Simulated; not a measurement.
Species: C₂H₄O₂, charge 0, singlet. C2H4O2 (SMILES OC(C)=O).
B3LYP-D3(BJ)/def2-TZVP minimum from the program:
```
C
O 1 1.2025
O 1 1.3558 2 122.39
H 3 0.9701 1 106.86 2 -0.03
C 1 1.5012 2 126.08 3 -179.94
H 5 1.0858 1 109.58 2 -0.86
H 5 1.0907 6 110.18 1 120.98
H 5 1.0909 6 110.09 7 118.23
```
Charge 0, spin multiplicity 1.

Total energies in hartree. Open shells are spin-unrestricted; no spin-orbit coupling. Correlated methods leave the cores frozen. No relativity. For partners of very few electrons the exact lower level stands in for a higher one.

```csv
species,HF/cc-pVTZ,CCSD(T)/cc-pVTZ,HF/cc-pVQZ,CCSD(T)/cc-pVQZ,CCSD(T)/cc-pVDZ,CCSDT(Q)/cc-pVDZ
1: C2H4O2 (SMILES CC(=O)O),-227.90250,-228.75241,-227.91968,-228.82409,-228.51669,-228.51919
2: C (triplet),-37.69157,-37.78076,-37.69331,-37.78654,-37.76038,-37.76071
3: O (triplet),-74.81176,-74.97396,-74.81729,-74.99357,-74.90995,-74.91013
4: H (doublet),-0.49981,-0.49981,-0.49995,-0.49995,-0.49928,-0.49928
```

Task: Work out the enthalpy of formation at 298 K (by atomisation, with harmonic B3LYP-D3(BJ) thermal terms and the atoms' measured values of the G2/97 table; no spin-orbit terms) in kJ/mol: take Hartree-Fock from cc-pVQZ, extrapolate the CCSD(T) correlation energy as X^-3 (X = 3, 4), and add CCSDT(Q) - CCSD(T) in cc-pVDZ. The further terms named in the bracket sum to +1.11539 hartree. 1 hartree = 2625.5 kJ/mol.

Result: 
Species 1: correlation (64·(-0.90441) - 27·(-0.84991))/37 = -0.94418; step -0.00250; E1 = -227.91968 + (-0.94418) + (-0.00250) = -228.86636
Species 2: correlation (64·(-0.09323) - 27·(-0.08919))/37 = -0.09618; step -0.00033; E2 = -37.69331 + (-0.09618) + (-0.00033) = -37.78982
Species 3: correlation (64·(-0.17628) - 27·(-0.16220))/37 = -0.18655; step -0.00018; E3 = -74.81729 + (-0.18655) + (-0.00018) = -75.00402
Species 4: correlation (64·(0.00000) - 27·(0.00000))/37 = 0.00000; step +0.00000; E4 = -0.49995 + (0.00000) + (+0.00000) = -0.49995
+1·E1 -2·E2 -2·E3 -4·E4 +1.11539 = -0.16349 hartree = -429.2 kJ/mol. Measured: -103.4 kcal/mol, -432.6 kJ/mol (G2/97 table in ASE (Curtiss et al.)); atomic spin-orbit terms, which the calculations lack, would raise the computed values. The composite differs from it by +3.4 kJ/mol; core, relativistic and spin-orbit terms are not in it.
